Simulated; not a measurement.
## Zinc-blende AlSb: properties by level of theory

Reference values: band gap 1.73 eV (measured, zero-point renormalisation of 35 meV (experimental, the table's column) added back, indirect; as tabulated in Miglio et al. (2020), arXiv:2011.12765); elastic constant C11 87.7 GPa (measured, temperature not stated, no zero-point or thermal correction; as tabulated in Oses et al. (2018), arXiv:1811.08464); elastic constant C44 40.8 GPa (measured, temperature not stated, no zero-point or thermal correction; as tabulated in Oses et al. (2018), arXiv:1811.08464).

```csv
level (code),band gap (eV),elastic constant C11 (GPa),elastic constant C44 (GPa),Voigt–Reuss–Hill shear modulus (GPa)
PBE,1.21,76.6,36.6,29.0
PBEsol+SOC,0.91,(withheld),36.8,28.9
r²SCAN,1.48,(withheld),41.2,32.5
B3LYP (VWN-RPA form),2.35,82.2,(withheld),33.4
```

### Question
Complete the blanks.

### Answer

- PBEsol+SOC, elastic constant C11 (GPa): 80.3
- r²SCAN, elastic constant C11 (GPa): 86.1
- B3LYP (VWN-RPA form), elastic constant C44 (GPa): 41.7

Differences from the reference values (errors of the level alone only where the reference is corrected to a static lattice):

| level | elastic constant C11 (%) | elastic constant C44 (%) |
|---|---|---|
| PBE | -12.7 | -10.3 |
| PBEsol+SOC | -8.4 | -9.8 |
| r²SCAN | -1.8 | +1.0 |
| B3LYP (VWN-RPA form) | -6.3 | +2.2 |

Nearest: elastic constant C11, not ranked (reference at room or unstated temperature); elastic constant C44, not ranked (reference at room or unstated temperature).

Computed values are for a static lattice. Levels without +SOC have no spin–orbit coupling; where heavier elements are present it shifts gaps, mostly down, and can invert bands.  Band gaps are at the measured cell, elastic constants and shear moduli at each level's own relaxed cell. Cutoffs and k meshes differ between the levels. The program's density-functional and Hartree–Fock values are scalar-relativistic unless marked +SOC, with PAW data made under PBE.

The program's density-functional and Hartree–Fock values are scalar-relativistic unless marked +SOC, with PAW data made under PBE.

Unless a cell is named, each level is at its own relaxed cell.

Differences are worked out from the printed values.

The computed numbers hold no vibrational or temperature effects.
